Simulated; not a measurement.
InAgSe$_{2}$:
```cif
data_Ag2In2Se4
_chemical_formula_sum 'Ag2 Se4 In2'
_space_group_name_H-M_alt 'P 1'
_space_group_IT_number 1
_cell_length_a 7.32420
_cell_length_b 7.32420
_cell_length_c 7.32420
_cell_angle_alpha 131.102
_cell_angle_beta 131.102
_cell_angle_gamma 71.651
loop_
_space_group_symop_operation_xyz
  'x, y, z'
loop_
_atom_site_label
_atom_site_type_symbol
_atom_site_fract_x
_atom_site_fract_y
_atom_site_fract_z
_atom_site_occupancy
Ag1 Ag 0.00000 0.00000 0.00000 1
Ag2 Ag 0.75000 0.25000 0.50000 1
Se1 Se 0.37500 0.37472 0.49972 1
Se2 Se 0.62528 0.12500 0.00028 1
Se3 Se 0.87500 0.87528 0.50028 1
Se4 Se 0.12472 0.62500 0.99972 1
In1 In 0.50000 0.50000 0.00000 1
In2 In 0.25000 0.75000 0.50000 1
```

Relaxed with PBEsol.

Question: Which orbitals make up the states near the Fermi level in plane-wave PAW PBEsol?

Answer: Within 0.5 eV of the Fermi level: Se 4p 70 %, Ag 4d 24 %. Projections are on Löwdin-orthogonalised atomic valence shells; empty p or d shells of many metals are not among them.

Question: Tabulate the density of states.

Answer: States/eV per cell of 8 atoms, in 0.25 eV bins, energy from the Fermi level.

```csv
E (eV),total,Se 4p,Ag 4d,In 5p
-7.85,0.00,0.00,0.00,0.00
-7.60,0.00,0.00,0.00,0.00
-7.35,0.00,0.00,0.00,0.00
-7.10,0.00,0.00,0.00,0.00
-6.85,0.00,0.00,0.00,0.00
-6.60,0.00,0.00,0.00,0.00
-6.35,0.92,0.45,0.04,0.00
-6.10,6.61,3.20,0.25,0.15
-5.85,4.22,2.00,0.42,0.12
-5.60,3.52,1.63,0.45,0.08
-5.35,0.73,0.36,0.06,0.01
-5.10,0.00,0.00,0.00,0.00
-4.85,0.00,0.00,0.00,0.00
-4.60,6.51,3.08,2.07,0.85
-4.35,15.93,6.22,8.02,0.84
-4.10,17.03,5.46,10.63,0.42
-3.85,16.40,5.49,9.59,0.61
-3.60,13.63,3.79,8.81,0.54
-3.35,11.84,2.16,8.88,0.36
-3.10,9.50,1.78,6.81,0.39
-2.85,7.44,2.85,3.34,0.70
-2.60,8.58,3.85,3.25,1.00
-2.35,5.46,2.70,1.78,0.74
-2.10,5.26,2.37,2.07,0.43
-1.85,7.36,3.73,2.51,0.44
-1.60,7.30,4.16,2.22,0.43
-1.35,6.28,3.69,1.79,0.32
-1.10,6.07,3.80,1.63,0.24
-0.85,4.86,3.10,1.28,0.19
-0.60,6.71,4.52,1.71,0.18
-0.35,3.24,2.28,0.79,0.06
-0.10,0.57,0.41,0.13,0.01
0.15,0.01,0.00,0.00,0.00
0.40,0.05,0.02,0.00,0.00
0.65,0.12,0.05,0.01,0.00
0.90,0.24,0.10,0.01,0.01
1.15,0.51,0.21,0.02,0.02
1.40,2.31,0.84,0.05,0.23
1.65,3.20,1.27,0.07,0.28
1.90,2.88,1.19,0.06,0.24
2.15,2.22,0.89,0.04,0.26
2.40,3.54,1.21,0.06,0.75
2.65,2.36,0.61,0.04,0.83
2.90,2.44,0.31,0.02,1.30
3.15,6.12,0.76,0.05,2.91
3.40,3.95,0.56,0.03,1.75
3.65,3.07,0.51,0.02,1.32
3.90,3.40,0.64,0.02,1.41
4.15,3.83,0.74,0.02,1.53
4.40,5.27,1.02,0.03,2.05
4.65,5.05,0.92,0.03,1.92
4.90,6.43,1.17,0.03,2.15
```

Space group I-42d (chalcopyrite). The PBEsol relaxation kept the symmetry of its start. The run is not spin-polarised. The measured gap is 1.24 eV (direct or pseudo-direct at Γ; temperature not stated; as given in Arghya Ghosh, Subrata Jana, Dimple Rani et al., Physical review. B. (2024), arXiv:2401.16805), which this level misses. Spin–orbit coupling is left out wherever it is not named.

Potentials: the later of the program's two PAW sets.
